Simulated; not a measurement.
With LDA (plane waves, PAW), Ga2O3 in the monoclinic phase (C2/m; Pearson symbol mS20) relaxes to a = 12.135 Å, b = 3.016 Å, c = 5.751 Å, β = 103.7°. Ga on 4i has 4 nearest neighbours from 1.82 Å (tetrahedral); Ga on 4i has 6 nearest neighbours from 1.92 Å (octahedral). Against the elements it lies at -2.01 eV/atom, with no fitted shifts.

It is gapped at this level: 2.49 eV (smallest direct gap 2.52 eV). Electrons at the band edge weigh 0.24, 0.25, 0.25 mₑ (principal values). The hole mass is 2.9, 3.2, 4.4 mₑ (principal values).

Born charges are Ga +2.88 to +3.25, O -2.16 to -1.97 e. Without the LO–TO term the highest mode at Γ lies at 758 cm⁻¹.

Measured, for comparison: gap (eV) 4.85 [ARPES, indirect, as cited; room temperature; as given in Kelsey A. Mengle, Guangsha Shi, Dylan Bayerl et al., Applied Physics Letters (2016), arXiv:1902.02681] against 2.49 (no spin–orbit coupling). The calculation is for a static lattice.

The LDA relaxation kept the symmetry of its start; of distortions, only those at the zone centre were tested. The references are the lowest solids computed at this level, not always the standard phases (solids in place of the gases). Scalar-relativistic: spin–orbit coupling is off unless named, which matters more the heavier the elements.

Potentials: the later of the program's two PAW sets.
